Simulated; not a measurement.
In the unnamed program at the PBE+D3(BJ) level (PAW), Eu in the bcc (W type) structure (Im-3m) relaxes to a = 4.267 Å.

Electronic character: metallic (no gap). The magnetic state found is ferromagnetic.

The bulk modulus is 15.4 GPa. The relaxed-ion elastic constants in GPa are C11 = 17.0, C12 = 14.7, C44 = 18.3.

Measured, for comparison: B₀ (GPa) 10.9 [room temperature; as given in arXiv:1012.3782] against 15.4. The calculation is for a static lattice.

Symmetry was held in the PBE+D3(BJ) relaxation. The final state is ferromagnetic, chosen from 3 collinear starts compared on coarse meshes (ties went to the first, and starts can fall back to one state), not a proven ground state. Textbook magnetic order: helical. The volume lies over 15 % below that of the usual cell of this phase: another minimum, or an error of the functional. The 4f shell is in the valence, and the state reached may lie above the lowest one. No Hubbard U is applied. The pairwise dispersion correction was not fitted to metals. As this level gives no gap, shear constants depend on the k-mesh and smearing (Fermi–Dirac, 0.1 eV here). Scalar-relativistic: spin–orbit coupling is off unless named, which matters more the heavier the elements.

Potentials: the later of the program's two PAW sets.
